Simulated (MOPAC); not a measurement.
Input for MOPAC: PM6 on NaCl, a point of a bond scan (R = 4.135 Å).

```
PM6 1SCF PRECISE CHARGE=0 THREADS=1
ClNa

Na    -0.00000000 1    -0.00000000 1    -1.43463971 1
Cl     0.00000000 1     0.00000000 1     2.70049829 1
```

The log:

```
*******************************************************************************
 **                                                                           **
 **                              MOPAC v23.2.5                                **
 **                                                                           **
 *******************************************************************************
 ** MOPAC's Digital Object Identifier: https://doi.org/10.5281/zenodo.6511958 **
 **                                                                           **
 ** Please cite the open-source release paper for use of this MOPAC version:  **
 ** J. E. Moussa and J. J. P. Stewart (2026)                                  **
 ** MOPAC: An open-source semiempirical molecular orbital program             **
 ** J. Open Source Softw., 11(119), 8025, https://doi.org/10.21105/joss.08025 **
 *******************************************************************************

                              PM6 CALCULATION RESULTS

 *******************************************************************************
 *  PM6        - The PM6 Hamiltonian to be used
 *
 *
 *
 *                 CHARGE ON SYSTEM = 0
 *
 *
 *
 *  PRECISE    - TIGHTER CRITERIA TO BE USED
 *  1SCF       - DO 1 SCF AND THEN STOP
 *  THREADS=1  - MULTI-THREADING NOT USED
 *  T=         - A TIME OF 172800.0 SECONDS REQUESTED
 *  DUMP=N     - RESTART FILE WRITTEN EVERY 7200.0 SECONDS REQUESTED
 *******************************************************************************
PM6 1SCF PRECISE CHARGE=0 THREADS=1
 ClNa

   ATOM   CHEMICAL          X               Y               Z
  NUMBER   SYMBOL      (ANGSTROMS)     (ANGSTROMS)     (ANGSTROMS)

     1      Na         -0.00000000  *  -0.00000000  *  -1.43463971  *
     2      Cl          0.00000000  *   0.00000000  *   2.70049829  *



          CARTESIAN COORDINATES

    NO.       ATOM           X           Y           Z

     1        Na         -0.0000     -0.0000     -1.4346
     2        Cl          0.0000      0.0000      2.7005

 General Reference for PM6:
 "Optimization of Parameters for Semiempirical Methods V: Modification of NDDO Approximations
 and Application to 70 Elements", J. J. P. Stewart, J. Mol. Mod., 13, 1173-1213 (2007)
 URL: https://link.springer.com/article/10.1007/s00894-007-0233-4

           Empirical Formula: Na Cl  =     2 atoms



      MOLECULAR POINT GROUP   :   C*v


      RHF CALCULATION, NO. OF DOUBLY OCCUPIED LEVELS = 4


 -------------------------------------------------------------------------------
 PM6 1SCF PRECISE CHARGE=0 THREADS=1
 ClNa



     1SCF WAS SPECIFIED, SO BFGS WAS NOT USED
     SCF FIELD WAS ACHIEVED


                              PM6 CALCULATION
                                                       MOPAC v23.2.5 Linux




          FINAL HEAT OF FORMATION =         -4.01505 KCAL/MOL =     -16.79898 KJ/MOL


          COSMO AREA              =        128.21 SQUARE ANGSTROMS
          COSMO VOLUME            =        116.84 CUBIC ANGSTROMS

          IONIZATION POTENTIAL    =          7.116737 EV
          HOMO LUMO ENERGIES (EV) =         -7.117 -1.574
          NO. OF FILLED LEVELS    =          4
          MOLECULAR WEIGHT        =         58.4428         POINT GROUP:  C*v

          MOLECULAR DIMENSIONS (Angstroms)

            Atom       Atom       Distance
           Cl     2   Na     1     4.13514
           Cl     2   Na     1     0.00000
           Na     1   Cl     2     0.00000


          SCF CALCULATIONS        =          1





   ATOM   CHEMICAL          X               Y               Z
  NUMBER   SYMBOL      (ANGSTROMS)     (ANGSTROMS)     (ANGSTROMS)

     1      Na         -0.00000000  *  -0.00000000  *  -1.43463971  *
     2      Cl          0.00000000  *   0.00000000  *   2.70049829  *

                             CARTESIAN COORDINATES

   1   Na       -0.000000000    -0.000000000    -1.434639710
   2   Cl        0.000000000     0.000000000     2.700498290


           Empirical Formula: Na Cl  =     2 atoms



      MOLECULAR POINT GROUP   :   C*v


                  EIGENVALUES
 -23.42443  -7.20197  -7.11674  -7.11674  -1.57381   0.94138   0.94138   1.18964
 103.62289 103.66439 103.66439 103.79124 103.79124


              NET ATOMIC CHARGES AND DIPOLE CONTRIBUTIONS

  ATOM NO.   TYPE          CHARGE      No. of ELECS.   s-Pop       p-Pop       d-Pop
    1         Na           0.934846        0.0652     0.04338     0.02178
    2         Cl          -0.934846        7.9348     1.99991     5.93490     0.00003
 DIPOLE           X         Y         Z       TOTAL
 POINT-CHG.     0.000     0.000   -18.568    18.568
 HYBRID        -0.000    -0.000    -0.292     0.292
 SUM           -0.000    -0.000   -18.860    18.860


          ATOMIC ORBITAL ELECTRON POPULATIONS

     Atom    s        px        py        pz      x^2-y^2     xz        z^2       yz        xy
    1 Na   0.04338   0.00081   0.00081   0.02015
    2 Cl   1.99991   1.99918   1.99918   1.93655   0.00000   0.00001   0.00002   0.00001   0.00000

 **********************
 *                    *
 * JOB ENDED NORMALLY *
 *                    *
 **********************




 == MOPAC DONE ==
```

The run finished.

Cost: very roughly 0.04 core-seconds.
